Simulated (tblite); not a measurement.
**C4H10O (diethyl ether): GFN1-xTB**

Aim: the polarisability of C4H10O (diethyl ether). 

Program for the calculation: tblite 0.8.0.

13 further runs of the same task are left out: 13 set aside as unsound or not needed.

**The experiment to reproduce.**

NIST CCCBDB quotes, for the gas: mean polarisability 58.91 bohr³.

The results are compared with them further down.

**1. The system as given**

C4H10O: 15 atoms, total charge 0, spin state singlet. SMILES: `CCOCC`. Geometry: relaxed at PBE0-D4/def2-TZVP. This is one conformer, not always the lowest.

Bond lengths: C1–C2 1.508 Å, C2–O3 1.406 Å, O3–C4 1.407 Å, C4–C5 1.516 Å, C1–H6 1.092 Å, C1–H7 1.092 Å, C1–H8 1.092 Å, C2–H9 1.099 Å, C2–H10 1.102 Å, C4–H11 1.093 Å, C4–H12 1.101 Å, C5–H13 1.092 Å, C5–H14 1.092 Å, C5–H15 1.093 Å. Some angles: C1–C2–O3 108.5°, C2–O3–C4 114.3°, O3–C4–C5 113.9°, C1–C2–H9 110.0°, C1–C2–H10 110.6°, O3–C2–H9 111.0°, O3–C2–H10 109.7°, C2–C1–H6 110.5°, C2–C1–H7 110.4°, C2–C1–H8 110.6°.

**2. The polarisability at GFN1-xTB**

Input file input.xyz:

```xyz
15

C     -0.138800     1.562550    -1.750770
C      0.267960     0.399650    -0.881740
O     -0.808330     0.075600    -0.037010
C     -0.608370    -1.083290     0.735730
C      0.365120    -0.895980     1.883030
H     -0.391630     2.428630    -1.136030
H      0.677430     1.841280    -2.420910
H     -1.011590     1.304830    -2.353660
H      1.161450     0.661080    -0.297260
H      0.529590    -0.473200    -1.501080
H     -1.594220    -1.348250     1.126210
H     -0.277960    -1.910550     0.088510
H      0.049820    -0.065040     2.517850
H      1.379780    -0.696000     1.532760
H      0.399770    -1.801300     2.494370
```

Input file script.py:

```python
import json
import numpy as np
from tblite.interface import Calculator
from tblite.library import ffi
from tblite.interface import symbols_to_numbers

symbols = list(map(str, np.loadtxt("input.xyz", skiprows=2, usecols=0, dtype=str, ndmin=1)))
numbers = np.array(symbols_to_numbers(symbols))
positions = np.loadtxt("input.xyz", skiprows=2, usecols=(1, 2, 3), ndmin=2) / 0.5291772

def dipole(field):
    xtb = Calculator("GFN1-xTB", numbers, positions, charge=0, uhf=0)
    xtb.set("verbosity", 0)
    xtb.set("accuracy", 0.01)
    xtb.add("electric-field", ffi.new("double[3]", list(field)))
    return xtb.singlepoint()

F = 0.001  # field step, atomic units
res = dipole([0.0, 0.0, 0.0])
alpha = np.array([(dipole(F * v).get('dipole') - dipole(-F * v).get('dipole')) / (2 * F) for v in np.eye(3)])
print(f"E = {res.get('energy'):.8f} Eh")
print("polarizability tensor (bohr^3)")
for row in alpha:
    print("".join(f"{v:12.4f}" for v in row))
w = np.linalg.eigvalsh((alpha + alpha.T) / 2)
print("principal values", np.round(w, 3), " isotropic %.3f" % w.mean())
out = {k: np.asarray(res.get(k)).tolist() for k in ("energy", "gradient", "charges", "dipole", "orbital-energies", "orbital-occupations")}
out.update(symbols=symbols, positions=(positions * 0.529177210903).tolist(), alpha=alpha.tolist())
json.dump(out, open("results.json", "w"))
```

Run with:

```
$ python script.py
```

Log:

```text
E = -18.55752478 Eh
polarizability tensor (bohr^3)
     22.4020      0.6749     -0.9991
      0.6749     24.8069     -3.4913
     -0.9991     -3.4913     25.9568
principal values [21.8   22.232 29.134]  isotropic 24.389
```

Run time: 0.12 s. Hardware: 1 thread of AMD EPYC 9B45 (Zen 5), shared host.

**3. Results**

Level: GFN1-xTB.

| quantity | value |
| --- | --- |
| total energy | -18.55752 Eh |
| dipole moment | 1.96 D |
| HOMO energy | -11.84 eV |
| LUMO energy | -3.56 eV |
| HOMO–LUMO gap | 8.28 eV |
| largest force on an atom | 0.574 eV/Å |
| mean static polarisability | 24.4 bohr³ |

In words: The largest force is 0.57 eV/Å: the shape isn't a stationary point for this species at this level. The measured mean polarisability is 58.9 bohr³ (NIST CCCBDB); the computed value is 34.5 bohr³ (59 %) too low.
